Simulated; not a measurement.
V$_{3}$Si (A15 (Cr3Si type)): measured values beside static-lattice DFT from the program (plane waves, PAW), each functional on its own relaxed cell.

Basis and source of the measured values:
- a, V: temperature not stated; as given in arXiv:2309.11055
- B₀, K_Hill, C44: room temperature; 300 K; as given in Z. W. Lu, Barry M. Klein, Physical Review Letters (1997), arXiv:cond-mat/9704251
- ΔH_f: room temperature; 298 K; as given in Amanda Wang, Ryan Kingsbury, Matthew McDermott et al., Scientific Reports (2021), doi:10.1038/s41598-021-94550-5

```csv
quantity,measured,PBEsol
a (Å),4.724,?
V (Å³/atom),13.18,?
B₀ (GPa),171,?
K_Hill (GPa),171,?
C44 (GPa),80.9,?
ΔH_f (eV/atom),-0.48,?
```

Task: Some entries are withheld; supply them.

Result: 
- a (Å), PBEsol: 4.649
- V (Å³/atom), PBEsol: 12.56
- B₀ (GPa), PBEsol: 206
- K_Hill (GPa), PBEsol: 208
- C44 (GPa), PBEsol: 83.4
- ΔH_f (eV/atom), PBEsol: -0.51

Where the basis is not the static lattice, differences also hold thermal and zero-point effects, which the calculations leave out.

Began spin-polarised and lost the moments: V3Si, A15 (Cr3Si type). The cell was relaxed under the symmetry of its start.

Potentials: the later of the program's two PAW sets.

The program is a plane-wave DFT code.

Formation energies count from the lowest solids of the elements computed at the same level, not from gases.
